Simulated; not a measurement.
**PNH2 (singlet): trial inputs and their diagnosis**

2 inputs are run for PNH2 (singlet) as typed; the log has to tell whether the result can be used and what must change.

Program: an electronic-structure code, Gaussian basis. Level of theory: the settings change from run to run. These are calculated values, not measurements.

**1. The geometry**

The geometry is a PBE0/def2-TZVP stationary point (not a proven minimum) of the parent state, kept for this charge and spin.

4 atoms, charge 0, spin multiplicity 1.

Atoms are counted from 1 here; the program's logs count them from 0.

Bond lengths: N1–P2 1.682 Å, N1–H3 1.006 Å, N1–H4 1.006 Å. Angles: P2–N1–H3 122.7°, P2–N1–H4 122.7°, H3–N1–H4 114.7°.

**2. Attempt 1**

Contents of in.yaml:

```yaml
crystal:
  periodic: [false, false, false]
  atoms:
    - {symbol: N, position_ang: [0.000000, 0.000000, 1.085170]}
    - {symbol: P, position_ang: [0.000000, 0.000000, -0.596692]}
    - {symbol: H, position_ang: [0.000000, 0.847233, 1.628141]}
    - {symbol: H, position_ang: [0.000000, -0.847233, 1.628141]}
basis:
  gaussian: {orbitals: STO-3G, point_charges: [{charge: -1.00, position_ang: [3.206, -0.778, 0.462]}]}
correlation: {method: fic_mrcisd_q_relaxed, electrons: all, active_space: {window: {electrons: 2, orbitals: 2}, states: [{multiplicity: 1, weights: [0.5, 1, 1, 1]}]}}
```

On the command line:

```console
> dft run in.yaml --threads 1 --pin off --events-out ev --progress --plain --max-ram 2393MiB
```

Standard output:

```text
Functional definition: HF
  name "HF"
  cite "Fock, Z. Phys. 61, 126 (1930) doi:10.1007/BF01340294"
  parent pbe
  exchange = exact_x
  correlation = 0
259 factors; integrals over basis functions are off by at most 3.6e-8 eV
mean field evaluation 1: about -10658.7872 eV, gradient 9.5e0 eV
mean field evaluation 2: about -10658.8317 eV, gradient 9.6e0 eV
mean field evaluation 4: about -10659.4033 eV, gradient 1.2e0 eV
mean field evaluation 8: about -10659.4208 eV, gradient 9.6e-3 eV
mean field -10659.42081027 eV, -391.7264895625 hartree, gradient 8.8e-7 eV, S^2 0.000000; 0 other end points of the search recorded, 0 dependent functions left out; unrestricted orbitals would lower it
reference -10659.42081027 eV, -391.7264895625 hartree; 12, 12 occupied and 4, 4 virtual orbitals, 259 factors
Error: 4 states are sought, and the space of determinants holds 3 states of this symmetry and spin
```

Wall time 0.06 s (1 thread of Intel Xeon 6975P-C, shared host).

Diagnosis: The run stopped with an error. It says: «4 states are sought, and the space of determinants holds 3 states of this symmetry and spin». Cure: ask for fewer states or enlarge the space.

**3. Attempt 2**

Contents of in.yaml:

```yaml
crystal:
  periodic: [false, false, false]
  atoms:
    - {symbol: N, position_ang: [0.000000, 0.000000, 2.050646]}
    - {symbol: P, position_ang: [0.000000, 0.000000, -1.127569]}
    - {symbol: H, position_ang: [0.000000, 1.601016, 3.076698]}
    - {symbol: H, position_ang: [0.000000, -1.601016, 3.076698]}
basis:
  gaussian: {orbitals: "6-31G*", point_charges: [{charge: -0.50, position_ang: [3.974, 0.853, 0.506]}]}
correlation: {active_space: {ras: {orbitals: [6, 0, 26], electrons: 12, max_holes: 2, max_particles: 2}, fixed_orbitals: true}}
accuracy: high
output: {forces: true}
```

Same command.

Standard output:

```text
Functional definition: HF
  name "HF"
  cite "Fock, Z. Phys. 61, 126 (1930) doi:10.1007/BF01340294"
  parent pbe
  exchange = exact_x
  correlation = 0
660 factors; integrals over basis functions are off by at most 3.8e-9 eV
mean field evaluation 1: about -10761.9682 eV, gradient 3.8e1 eV
mean field evaluation 2: about -10761.9689 eV, gradient 3.8e1 eV
mean field evaluation 4: about -10766.0572 eV, gradient 1.4e1 eV
mean field evaluation 8: about -10767.3556 eV, gradient 2.3e0 eV
mean field evaluation 16: about -10767.3866 eV, gradient 2.5e-8 eV
mean field evaluation 32: about -10767.0680 eV, gradient 4.0e0 eV
mean field evaluation 64: about -10767.3863 eV, gradient 9.0e-2 eV
mean field evaluation 96: about -10765.3759 eV, gradient 1.1e1 eV
mean field evaluation 128: about -10767.3865 eV, gradient 8.9e-3 eV
mean field -10767.38661935 eV, -395.6941598643 hartree, gradient 2.4e-8 eV, S^2 0.000000; 13 other end points of the search recorded, 0 dependent functions left out
reference -10767.38661935 eV, -395.6941598643 hartree; 12, 12 occupied and 26, 26 virtual orbitals, 660 factors
state -10775.51148453 eV, -395.9927431523 hartree
the calculation of the forces begins
Total energy: -10775.51148453 eV, -395.9927431523 hartree
Atom 0 at     0.000000     0.000000     2.050646 Å, force    -0.064142    -0.019017     1.835142 eV/Å
Atom 1 at     0.000000     0.000000    -1.127569 Å, force     0.120963     0.030793     1.906479 eV/Å
Atom 2 at     0.000000     1.601016     3.076698 Å, force    -0.020931    -2.830027    -1.824600 eV/Å
Atom 3 at     0.000000    -1.601016     3.076698 Å, force    -0.023504     2.819874    -1.813621 eV/Å
Dipole moment:     0.045869     0.027601    -0.523536 e Å
```

Run time: 1.5 s. Hardware: 1 thread of Intel Xeon 6975P-C, shared host.

Diagnosis: The run converged, which proves nothing about the input. The coordinates are scaled by the bohr-ångström factor. The shortest distance is 1.90 Å, against 1.01 Å in the geometry of step 1. Its energy belongs to another geometry. Fix: restore the coordinates in ångström.

**4. How the runs ended**

```csv
attempt,level,ended,cause,time
1,"MRCISD+Q(relaxed)(2,2)/STO-3G",stopped by an error,"4 states are sought, and the space of determinants holds 3 states of this symmetry and spin",0.06 s
2,CISD/6-31G*,converged,the coordinates are scaled by the bohr-ångström factor,1.5 s
```

1 stopped by an error, 1 converged. The input that converges on a wrong geometry or spin is the dangerous one: no error points at it, so geometry and ⟨S²⟩ have to be checked.
